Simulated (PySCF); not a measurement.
Level of theory: PBE-D3(BJ)/def2-TZVP // PBE0-D4/def2-TZVP run with PySCF 2.14.0.

```python
import json, numpy as np
from pyscf import gto, dft
from fastk import lowrank_exchange
atoms = """
C     -0.043256    -0.031228     0.019184
O      1.307522    -0.125245     0.070645
H     -0.508672     0.117310     1.004753
H     -0.520264    -0.855314    -0.531207
H     -0.250833     0.890302    -0.560014
"""
def scf(charge, spin, dm0=None):
    mol = gto.M(atom=atoms, basis='def2-tzvp', ecp={}, charge=charge, spin=spin, verbose=4, max_memory=5040)
    mf = dft.KS(mol, xc='pbe').density_fit(auxbasis="def2-universal-jkfit")
    mf.disp = 'd3bj'
    mf.grids.level = 3
    mf.conv_tol = 1e-8
    mf.max_cycle = 60
    mf.kernel(dm0)
    if not mf.converged:
        mf = mf.newton().run(mf.mo_coeff, mf.mo_occ).undo_soscf()
    return mf
mf = scf(0, 1)
lowrank_exchange(mf)  # same exchange matrices as the stock routine, built faster for response steps
mo, _, stable, _ = mf.stability(return_status=True)
if not stable:
    mf.kernel(mf.make_rdm1(mo, mf.mo_occ))
e, occ = np.ravel(mf.mo_energy), np.ravel(mf.mo_occ)
ev = 27.211386245988
occupied, empty = np.sort(e[occ > 0]) * ev, np.sort(e[occ == 0]) * ev
print("highest occupied levels (eV):", np.round(occupied[-6:], 3))
print("lowest empty levels (eV):", np.round(empty[:6], 3))
res = dict(converged=bool(mf.converged), energy=mf.e_tot, dispersion=float(mf.get_dispersion()) if mf.do_disp() else 0.0, nlc=bool(mf.do_nlc()), nao=mf.mol.nao, cycles=mf.cycles,
           occupied=occupied[-8:].tolist(), empty=empty[:8].tolist(), dipole=mf.dip_moment().tolist(), s2=float(mf.spin_square()[0]),
           mulliken=mf.mulliken_pop(verbose=3)[1].tolist(), meta_lowdin=mf.mulliken_meta(verbose=3)[1].tolist())
res["spin_pop"] = mf.mulliken_spin_pop(verbose=3)[1].tolist()
json.dump(res, open("result.json", "w"))
```

Output (fastk is a local helper that only speeds up exchange builds; the second block of atomic charges is the meta-Löwdin one):

```
nuclear repulsion = 34.5454775133334
number of shells = 34
number of NR pGTOs = 116
number of NR cGTOs = 80
basis = def2-tzvp
ecp = {}

******** <class 'pyscf.df.df_jk.DFUKS'> ********
method = DFUKS
initial guess = minao
damping factor = 0
level_shift factor = 0
DIIS = <class 'pyscf.scf.diis.CDIIS'>
diis_start_cycle = 1
diis_space = 8
diis_damp = 0
SCF conv_tol = 1e-08
SCF conv_tol_grad = None
SCF max_cycles = 60
direct_scf = False
number electrons alpha = 9  beta = 8
XC library pyscf.dft.libxc version 7.1.2
    S. Lehtola, C. Steigemann, M. J. T. Oliveira, and M. A. L. Marques,  SoftwareX 7, 1–5 (2018)
XC functionals = pbe
    J. P. Perdew, K. Burke, and M. Ernzerhof,  Phys. Rev. Lett. 77, 3865 (1996)
    J. P. Perdew, K. Burke, and M. Ernzerhof,  Phys. Rev. Lett. 78, 1396 (1997)
    J. P. Perdew, K. Burke, and M. Ernzerhof,  Phys. Rev. Lett. 77, 3865 (1996)
    J. P. Perdew, K. Burke, and M. Ernzerhof,  Phys. Rev. Lett. 78, 1396 (1997)
radial grids:
    Treutler-Ahlrichs [JCP 102, 346 (1995); DOI:10.1063/1.469408] (M4) radial grids

becke partition: Becke, JCP 88, 2547 (1988); DOI:10.1063/1.454033
grids dens level: 3
symmetrized grids: False
small_rho_cutoff = 0
tot grids = 57624
Calc dispersion correction with DFTD3.
Parameters: xc=pbe, version=d3bj, atm=False
init E= -114.972362536662
  alpha nocc = 9  HOMO = -0.314791695406017  LUMO = 0.0140235940499558
  beta  nocc = 8  HOMO = -0.323274697087863  LUMO = -0.314791695406018

WARN: HOMO -0.314791695406017 >= LUMO -0.314791695406018

cycle= 1 E= -114.888199949826  delta_E= 0.0842  |g|=  0.4  |ddm|= 1.06
  alpha nocc = 9  HOMO = -0.0740971929993961  LUMO = 0.0246241153641691
  beta  nocc = 8  HOMO = -0.0618001431968641  LUMO = -0.054368558062738
  HOMO = -0.0618001431969  LUMO = -0.0543685580627  gap/eV = 0.20222
cycle= 2 E= -114.62447920916  delta_E= 0.264  |g|= 0.892  |ddm|= 1.44
  alpha nocc = 9  HOMO = -0.224540468853451  LUMO = 0.0326150660533138
  beta  nocc = 8  HOMO = -0.209996715471678  LUMO = -0.193311541153512
  HOMO = -0.209996715472  LUMO = -0.193311541154  gap/eV = 0.45403
cycle= 3 E= -114.961168473069  delta_E= -0.337  |g|= 0.0575  |ddm|= 1.19
  alpha nocc = 9  HOMO = -0.236280527243327  LUMO = 0.0267585725219739
  beta  nocc = 8  HOMO = -0.220124134575666  LUMO = -0.196119042184833
  HOMO = -0.220124134576  LUMO = -0.196119042185  gap/eV = 0.65321
cycle= 4 E= -114.961565142425  delta_E= -0.000397  |g|= 0.0546  |ddm|= 0.0707
  alpha nocc = 9  HOMO = -0.233479767616551  LUMO = 0.030204440631131
  beta  nocc = 8  HOMO = -0.216883133277086  LUMO = -0.191026947786707
  HOMO = -0.216883133277  LUMO = -0.191026947787  gap/eV = 0.70358
cycle= 5 E= -114.962885277527  delta_E= -0.00132  |g|= 0.00608  |ddm|= 0.031
  alpha nocc = 9  HOMO = -0.234672678771346  LUMO = 0.0298255107749732
  beta  nocc = 8  HOMO = -0.217834443698894  LUMO = -0.191455490424968
  HOMO = -0.217834443699  LUMO = -0.191455490425  gap/eV = 0.71781
cycle= 6 E= -114.962902179066  delta_E= -1.69e-05  |g|= 0.0018  |ddm|= 0.00631
  alpha nocc = 9  HOMO = -0.234763385761173  LUMO = 0.029898236245856
  beta  nocc = 8  HOMO = -0.217827267801592  LUMO = -0.191175243998519
  HOMO = -0.217827267802  LUMO = -0.191175243999  gap/eV = 0.72524
cycle= 7 E= -114.962903814047  delta_E= -1.63e-06  |g|= 0.000443  |ddm|= 0.00172
  alpha nocc = 9  HOMO = -0.23476737450747  LUMO = 0.0298994823443017
  beta  nocc = 8  HOMO = -0.217814091939488  LUMO = -0.191177112095936
  HOMO = -0.217814091939  LUMO = -0.191177112096  gap/eV = 0.72483
cycle= 8 E= -114.962903909848  delta_E= -9.58e-08  |g|= 8.67e-05  |ddm|= 0.00035
  alpha nocc = 9  HOMO = -0.234769800810408  LUMO = 0.0299062438850299
  beta  nocc = 8  HOMO = -0.217804634369482  LUMO = -0.191168280576843
  HOMO = -0.217804634369  LUMO = -0.191168280577  gap/eV = 0.72481
cycle= 9 E= -114.9629039138  delta_E= -3.95e-09  |g|= 2.22e-05  |ddm|= 8.01e-05
  alpha nocc = 9  HOMO = -0.234767366484526  LUMO = 0.0299030057657177
  beta  nocc = 8  HOMO = -0.21780019891877  LUMO = -0.191165737593035
  HOMO = -0.217800198919  LUMO = -0.191165737593  gap/eV = 0.72476
Extra cycle  E= -114.96290391368  delta_E= 1.2e-10  |g|= 3.07e-05  |ddm|= 3.59e-05
converged SCF energy = -114.96290391368  <S^2> = 0.7524961  2S+1 = 2.0024945
uhf_internal: lowest eigs of H = [0.01305712 0.32929326 0.43307366]
<class 'pyscf.df.df_jk.DFUKS'> wavefunction is stable in the internal stability analysis
highest occupied levels (eV): [-11.035 -10.558 -10.076  -7.605  -6.388  -5.927]
lowest empty levels (eV): [-5.202  0.684  0.814  1.787  1.972  2.24 ]
Calc dispersion correction with DFTD3.
Parameters: xc=pbe, version=d3bj, atm=False
Dipole moment(X, Y, Z, Debye): -2.04759,  0.37138, -0.21623
 ** Mulliken atomic charges   ( Nelec_alpha | Nelec_beta ) **
charge of  0C =     -0.18689  (     3.08381      3.10307 )
charge of  1O =     -0.22486  (     4.53667      3.68820 )
charge of  2H =      0.12326  (     0.45036      0.42637 )
charge of  3H =      0.12240  (     0.44978      0.42782 )
charge of  4H =      0.16609  (     0.47937      0.35454 )
 ** Mulliken pop alpha/beta on meta-lowdin orthogonal AOs **
 ** Mulliken atomic charges   ( Nelec_alpha | Nelec_beta ) **
charge of  0C =     -0.12030  (     3.05407      3.06623 )
charge of  1O =     -0.27789  (     4.56924      3.70865 )
charge of  2H =      0.11536  (     0.45325      0.43139 )
charge of  3H =      0.11437  (     0.45289      0.43275 )
charge of  4H =      0.16847  (     0.47055      0.36098 )
 ** Mulliken Spin Density (per atom)  **
spin density of  0 C =     -0.01926
spin density of  1 O =      0.84847
spin density of  2 H =      0.02399
spin density of  3 H =      0.02197
spin density of  4 H =      0.12483
```

Cost: very roughly 50 core-seconds.
